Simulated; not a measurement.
With DFT-r²SCAN with PAW potentials, HfSi in the orthorhombic phase (Pnma; Hf on 4c, Si on 4c) relaxes to a = 6.862 Å, b = 3.775 Å, c = 5.226 Å. Its formation energy from the elements is -0.86 eV/atom, with no fitted shifts.

Electronic character: metallic (no gap). Gap from r²SCAN with spin–orbit coupling: none (metallic).

An equation-of-state fit gives a bulk modulus of 158 GPa. Bader charges are Hf +1.37, Si -1.37 e.

Measured, for comparison: ΔH_f (eV/atom) -0.73 [room temperature; 298 K; as given in Amanda Wang, Ryan Kingsbury, Matthew McDermott et al., Scientific Reports (2021), doi:10.1038/s41598-021-94550-5] against -0.86. The calculation is for a static lattice.

The workflow started from a Materials Project entry (that database holds measured and hypothetical structures alike); the Crystallography Open Database files this formula in space group No. 62, but the cells were not matched. Whether it is the stable phase at ambient conditions was not checked. Symmetry was held in the r²SCAN relaxation; whether a distortion lowers the energy is not shown. No spin polarisation was allowed. The references are the lowest solids computed at this level, not always the standard phases. Scalar-relativistic: spin–orbit coupling is off unless named, which matters more the heavier the elements.

Potentials: the later of the program's two PAW sets.
